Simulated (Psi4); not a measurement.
**P2 (SMILES P#P) at MP2/def2-TZVPPD**

What is the vertical ionisation energy of P2 at MP2/def2-TZVPPD? 

Program for the calculation: Psi4 1.11.

3 further runs of the same task are left out: 3 set aside as unsound or not needed.

**Measured values to compare with.**

From NIST CCCBDB, for the gas: vertical ionisation energy 10.62 eV.

The runs below are set against these values where they give the same quantity.

## Step 1: The molecule

The species is P2 (2 atoms), meant as a singlet with charge 0. As SMILES, `P#P`. The bond length is the measured one.

Bond lengths: P1–P2 1.893 Å.

## Step 2: A single-point energy at MP2/def2-TZVPPD

The input, p2.xyz:

```xyz
2
P2
P      0.000000     0.000000     0.000000
P      0.000000     0.000000     1.893400
```

The input, job.py:

```python
import psi4

psi4.set_memory('1600 MB')
psi4.set_num_threads(1)
psi4.set_output_file('p2.out', False)

with open('p2.xyz') as f:
    atoms = ''.join(f.readlines()[2:])
m = psi4.geometry('0 1\n' + atoms + 'symmetry c1\nno_reorient\nno_com')

psi4.set_options({
    'basis': 'def2-TZVPPD',
    'reference': 'rhf',
    'puream': True,
    'e_convergence': 1e-09,
    'd_convergence': 1e-08,
    'scf_type': 'pk',
    'num_frozen_docc': 10,
    'mp2_type': 'conv',
})

E = psi4.energy('mp2', molecule=m)
print(f'mp2 energy: {E:.10f} Eh')
```

The run is started by

```console
$ python job.py
```

p2.out:

```text
Psi4 1.11 release

   => Loading Basis Set <=

    Name: DEF2-TZVPPD
    Role: ORBITAL
    Keyword: BASIS

         ---------------------------------------------------------
                                   SCF
                              RHF Reference
                        1 Threads,   1525 MiB Core
         ---------------------------------------------------------

  ==> Geometry <==

    Molecular point group: c1
    Full point group: C_inf_v

    Geometry (in Angstrom), charge = 0, multiplicity = 1:

       Center              X                  Y                   Z               Mass
    ------------   -----------------  -----------------  -----------------  -----------------
         P            0.000000000000     0.000000000000     0.000000000000    30.973761998420
         P            0.000000000000     0.000000000000     1.893400000000    30.973761998420

  Running in c1 symmetry.

  Rotational constants: A = ************  B =      0.15182  C =      0.15182 [cm^-1]
  Rotational constants: A = ************  B =   4551.33179  C =   4551.33179 [MHz]
  Nuclear repulsion =   62.884162036944126

  Charge       = 0
  Multiplicity = 1
  Electrons    = 30
  Nalpha       = 15
  Nbeta        = 15

  ==> Algorithm <==

  SCF Algorithm Type is PK.
  DIIS enabled.
  MOM disabled.
  Fractional occupation disabled.
  Guess Type is SAD.
  Energy threshold   = 1.00e-09
  Density threshold  = 1.00e-08
  Integral threshold = 1.00e-12

  ==> Primary Basis <==

  Basis Set: DEF2-TZVPPD
    Blend: DEF2-TZVPPD
    Number of shells: 32
    Number of basis functions: 96
    Number of Cartesian functions: 110
    Spherical Harmonics?: true
    Max angular momentum: 3

  ==> Integral Setup <==

  Using in-core PK algorithm.
   Calculation information:
      Number of atoms:                   2
      Number of AO shells:              32
      Number of primitives:             58
      Number of atomic orbitals:       110
      Number of basis functions:        96

      Integral cutoff                 1.00e-12
      Number of threads:                 1

  Performing in-core PK
  Using 21682992 doubles for integral storage.
  We computed 133562 shell quartets total.
  Whereas there are 139656 unique shell quartets.

  ==> DiskJK: Disk-Based J/K Matrices <==

    J tasked:                  Yes
    K tasked:                  Yes
    wK tasked:                  No
    Memory [MiB]:             1144
    Schwarz Cutoff:          1E-12

  Minimum eigenvalue in the overlap matrix is 4.5879460281E-04.
  Reciprocal condition number of the overlap matrix is 9.4018560228E-05.
    Using symmetric orthogonalization.

  ==> Pre-Iterations <==

  SCF Guess: Superposition of Atomic Densities via on-the-fly atomic UHF (no occupation information).

   -------------------------
    Irrep   Nso     Nmo
   -------------------------
     A         96      96
   -------------------------
    Total      96      96
   -------------------------

  ==> Iterations <==

                        Total Energy        Delta E     RMS |[F,P]|

   @RHF iter SAD:  -680.84913343822723   -6.80849e+02   0.00000e+00
   @RHF iter   1:  -681.47027329714638   -6.21140e-01   2.49006e-03 DIIS/ADIIS
   @RHF iter   2:  -681.48021402035249   -9.94072e-03   6.28392e-04 DIIS/ADIIS
   @RHF iter   3:  -681.48103815665718   -8.24136e-04   9.21889e-05 DIIS
   @RHF iter   4:  -681.48111949308236   -8.13364e-05   2.82565e-05 DIIS
   @RHF iter   5:  -681.48112310209217   -3.60901e-06   5.45319e-06 DIIS
   @RHF iter   6:  -681.48112336427016   -2.62178e-07   5.83040e-07 DIIS
   @RHF iter   7:  -681.48112336833242   -4.06226e-09   1.14984e-07 DIIS
   @RHF iter   8:  -681.48112336859765   -2.65231e-10   2.32969e-08 DIIS
   @RHF iter   9:  -681.48112336860788   -1.02318e-11   4.39185e-09 DIIS
  Energy and wave function converged.

  ==> Post-Iterations <==

    Orbital Energies [Eh]
    ---------------------

    Doubly Occupied:

       1A    -79.971799     2A    -79.971790     3A     -7.516478
       4A     -7.515771     5A     -5.408827     6A     -5.407533
       7A     -5.407533     8A     -5.407280     9A     -5.407280
      10A     -5.406440    11A     -0.900207    12A     -0.606628
      13A     -0.407900    14A     -0.370630    15A     -0.370630

    Virtual:

      16A      0.019725    17A      0.019725    18A      0.093264
      19A      0.105733    20A      0.177464    21A      0.177464
      22A      0.180698    23A      0.219641    24A      0.223445
      25A      0.223445    26A      0.239784    27A      0.239784
      28A      0.269865    29A      0.269865    30A      0.312104
      31A      0.356214    32A      0.356214    33A      0.449206
      34A      0.513299    35A      0.519918    36A      0.519918
      37A      0.525675    38A      0.525675    39A      0.579966
      40A      0.579966    41A      0.614975    42A      0.651201
      43A      0.651201    44A      0.785516    45A      0.785516
      46A      0.794701    47A      0.912455    48A      1.088231
      49A      1.407707    50A      1.432583    51A      1.432583
      52A      1.459349    53A      1.459349    54A      1.511160
      55A      1.511160    56A      1.569885    57A      1.569885
      58A      1.590753    59A      1.590753    60A      1.607215
      61A      1.607215    62A      1.646951    63A      1.646951
      64A      1.707997    65A      1.712457    66A      1.712457
      67A      1.759814    68A      1.833982    69A      1.833982
      70A      1.908137    71A      1.908137    72A      1.935890
      73A      1.935890    74A      2.045240    75A      2.453659
      76A      2.453659    77A      2.506891    78A      2.666853
      79A      6.104524    80A      6.172687    81A      6.172687
      82A      6.173285    83A      6.173285    84A      6.205312
      85A      6.205312    86A      6.281408    87A      6.281408
      88A      6.626024    89A      7.816190    90A      7.816190
      91A      8.009956    92A      8.009956    93A      8.083971
      94A      8.342382    95A     13.804436    96A     15.408482

    Final Occupation by Irrep:
              A
    DOCC [    15 ]
    NA   [    15 ]
    NB   [    15 ]

  @RHF Final Energy:  -681.48112336860788

   => Energetics <=

    Nuclear Repulsion Energy =             62.8841620369441259
    One-Electron Energy =               -1068.5771208232017671
    Two-Electron Energy =                 324.2118354176498087
    Total Energy =                       -681.4811233686078822

Computation Completed

Properties will be evaluated at   0.000000,   0.000000,   0.000000 [a0]

Properties computed using the SCF density matrix

 Multipole Moments:

 ------------------------------------------------------------------------------------
     Multipole            Electronic (a.u.)      Nuclear  (a.u.)        Total (a.u.)
 ------------------------------------------------------------------------------------

 L = 1.  Multiply by 2.5417464519 to convert [e a0] to [Debye]
 Dipole X            :          0.0000000            0.0000000            0.0000000
 Dipole Y            :         -0.0000000            0.0000000           -0.0000000
 Dipole Z            :        -53.6701117           53.6701117           -0.0000000
 Magnitude           :                                                    0.0000000

 ------------------------------------------------------------------------------------

	total time  =          1 seconds =       0.02 minutes
 MINTS: Wrapper to libmints.

   Calculation information:
      Number of threads:                 1
      Number of atoms:                   2
      Number of AO shells:              32
      Number of SO shells:              32
      Number of primitives:             58
      Number of atomic orbitals:       110
      Number of basis functions:        96

      Number of irreps:                  1
      Integral cutoff                 1.00e-12
      Number of functions per irrep: [  96 ]

 OEINTS: Overlap, kinetic, potential, dipole, and quadrupole integrals
         stored in file 35.

      Computing two-electron integrals...done
      Computed 2147408 non-zero two-electron integrals.
        Stored in file 33.

  Module OCC Options:
  ----------------------------------------------------------------------------
  ACTIVE                        => (empty)
  BASIS_RELATIVISTIC            => (empty)
  BENCH                         => (empty)
  CACHELEVEL                    => (empty)
  CCL_ENERGY                    => (empty)
  CC_MAXITER                    => (empty)
  CC_TYPE                       => (empty)
  CEPA_OS_SCALE                 => (empty)
  CEPA_SOS_SCALE                => (empty)
  CEPA_SS_SCALE                 => (empty)
  CEPA_TYPE                     => (empty)
  CI_TYPE                       => (empty)
  CUBEPROP_BASIS_FUNCTIONS      => (empty)
  CUBEPROP_FILEPATH             => (empty)
  CUBEPROP_ISOCONTOUR_THRESHOLD => (empty)
  CUBEPROP_ORBITALS             => (empty)
  CUBEPROP_TASKS                => (empty)
  CUBIC_BASIS_TOLERANCE         => (empty)
  CUBIC_BLOCK_MAX_POINTS        => (empty)
  CUBIC_GRID_OVERAGE            => (empty)
  CUBIC_GRID_SPACING            => (empty)
  CUTOFF                        => (empty)
  DDX                           => (empty)
  DEBUG                         => (empty)
  DERTYPE                       => (empty)
  DF_BASIS_CC                   => (empty)
  DIE_IF_NOT_CONVERGED          => (empty)
  DIIS_MAX_VECS                 => (empty)
  DIIS_MIN_VECS                 => (empty)
  DKH_ORDER                     => (empty)
  DOCC                          => (empty)
  DO_DIIS                       => (empty)
  DO_LEVEL_SHIFT                => (empty)
  DO_SCS                        => (empty)
  DO_SOS                        => (empty)
  E3_SCALE                      => (empty)
  EA_POLES                      => (empty)
  EKT_EA                        => (empty)
  EKT_IP                        => (empty)
  EP_EA_POLES                   => (empty)
  EP_IP_POLES                   => (empty)
  EP_MAXITER                    => (empty)
  EXTERNAL_POTENTIAL_SYMMETRY   => (empty)
  E_CONVERGENCE                 => 1e-09           !
  FREEZE_CORE                   => (empty)
  FREEZE_CORE_POLICY            => (empty)
  FROZEN_DOCC                   => (empty)
  FROZEN_UOCC                   => (empty)
  INTEGRAL_PACKAGE              => (empty)
  IP_POLES                      => (empty)
  LEVEL_SHIFT                   => (empty)
  LITERAL_CFOUR                 => (empty)
  LS_THC_BASIS_TOLERANCE        => (empty)
  LS_THC_DF                     => (empty)
  LS_THC_PRUNING_SCHEME         => (empty)
  LS_THC_RADIAL_POINTS          => (empty)
  LS_THC_SPHERICAL_POINTS       => (empty)
  LS_THC_S_EPSILON              => (empty)
  LS_THC_WEIGHTS_TOLERANCE      => (empty)
  MAT_NUM_COLUMN_PRINT          => (empty)
  MAX_MOGRAD_CONVERGENCE        => (empty)
  MAX_RADIAL_MOMENT             => (empty)
  MBIS_D_CONVERGENCE            => (empty)
  MBIS_MAXITER                  => (empty)
  MBIS_PRUNING_SCHEME           => (empty)
  MBIS_RADIAL_POINTS            => (empty)
  MBIS_SPHERICAL_POINTS         => (empty)
  MOGRAD_DAMPING                => (empty)
  MOLDEN_WITH_VIRTUAL           => (empty)
  MO_MAXITER                    => (empty)
  MO_READ                       => (empty)
  MO_STEP_MAX                   => (empty)
  MO_WRITE                      => (empty)
  MP2_OS_SCALE                  => (empty)
  MP2_SOS_SCALE                 => (empty)
  MP2_SOS_SCALE2                => (empty)
  MP2_SS_SCALE                  => (empty)
  MP2_TYPE                      => CONV            !
  MP_TYPE                       => (empty)
  NAT_ORBS                      => (empty)
  NUM_FROZEN_DOCC               => 10              !
  NUM_FROZEN_UOCC               => (empty)
  NUM_GPUS                      => (empty)
  OCC_ORBS_PRINT                => (empty)
  OEPROP                        => (empty)
  OPT_METHOD                    => (empty)
  ORBITAL_OPTIMIZER_PACKAGE     => (empty)
  ORB_OPT                       => FALSE           !
  ORB_RESP_SOLVER               => (empty)
  ORTH_TYPE                     => (empty)
  OS_SCALE                      => (empty)
  PARENT_SYMMETRY               => (empty)
  PCG_BETA_TYPE                 => (empty)
  PCG_CONVERGENCE               => (empty)
  PCG_MAXITER                   => (empty)
  PCM                           => (empty)
  PE                            => (empty)
  PRINT                         => (empty)
  PRINT_NOONS                   => (empty)
  PROPERTIES                    => (empty)
  PROPERTIES_ORIGIN             => (empty)
  PUREAM                        => TRUE            !
  QC_MODULE                     => (empty)
  RAS1                          => (empty)
  RAS2                          => (empty)
  RAS3                          => (empty)
  RAS4                          => (empty)
  RELATIVISTIC                  => (empty)
  RELAXED                       => (empty)
  REMP_A                        => (empty)
  RESTRICTED_DOCC               => (empty)
  RESTRICTED_UOCC               => (empty)
  RMS_MOGRAD_CONVERGENCE        => (empty)
  R_CONVERGENCE                 => (empty)
  SCF_TYPE                      => PK              !
  SCREENING                     => (empty)
  SCS_TYPE                      => (empty)
  SOCC                          => (empty)
  SOS_TYPE                      => (empty)
  SPIN_SCALE_TYPE               => NONE            !
  SS_SCALE                      => (empty)
  SYMMETRIZE                    => (empty)
  TPDM_ABCD_TYPE                => (empty)
  WFN                           => (empty)
  WFN_TYPE                      => OMP2            !
  WRITER_FILE_LABEL             => (empty)
  ZORA_BASIS_TOLERANCE          => (empty)
  ZORA_NR_DEBUG                 => (empty)
  ZORA_PRUNING_SCHEME           => (empty)
  ZORA_RADIAL_POINTS            => (empty)
  ZORA_SPHERICAL_POINTS         => (empty)

 ==============================================================================
 ==============================================================================
 ==============================================================================

                             MP2

 ==============================================================================
 ==============================================================================
 ==============================================================================

	MO spaces per irreps...

	IRREP   FC    OCC   VIR  FV
	==============================
	   A    10     5    81    0
	==============================

	Memory is   1600 MB
	Cost of iabc is     56 MB
	Cost of abcd is    328 MB
	Switching to the incore algorithm for iabc..
	Switching to the incore algorithm for abcd..

	Computing MP2 energy using SCF MOs (Canonical MP2)...
	==============================================================================
	Nuclear Repulsion Energy (a.u.)    :    62.88416203694413
	SCF Energy (a.u.)                  :  -681.48112336860788
	REF Energy (a.u.)                  :  -681.48112336860788
	Alpha-Alpha Contribution (a.u.)    :    -0.03397184078882
	Alpha-Beta Contribution (a.u.)     :    -0.21224235341777
	Beta-Beta Contribution (a.u.)      :    -0.03397184078882
	Scaled_SS Correlation Energy (a.u.):    -0.02264789385922
	Scaled_OS Correlation Energy (a.u.):    -0.25469082410133
	SCS-MP2 Total Energy (a.u.)        :  -681.75846208656833
	SOS-MP2 Total Energy (a.u.)        :  -681.75703842805103
	SCSN-MP2 Total Energy (a.u.)       :  -681.60070424818457
	SCS-MP2-VDW Total Energy (a.u.)    :  -681.78676542177141
	SOS-PI-MP2 Total Energy (a.u.)     :  -681.77826266339275
	MP2 Correlation Energy (a.u.)      :    -0.28018603499542
	MP2 Total Energy (a.u.)            :  -681.76130940360326
	==============================================================================

	total time  =          1 seconds =       0.02 minutes
```

Standard output:

```text
mp2 energy: -681.7613094036 Eh
```

It took 3.9 s on 1 thread of AMD EPYC 9R45 (Zen 5), shared host; peak memory 0.53 GiB.

(Continued in part 2 of 2.)
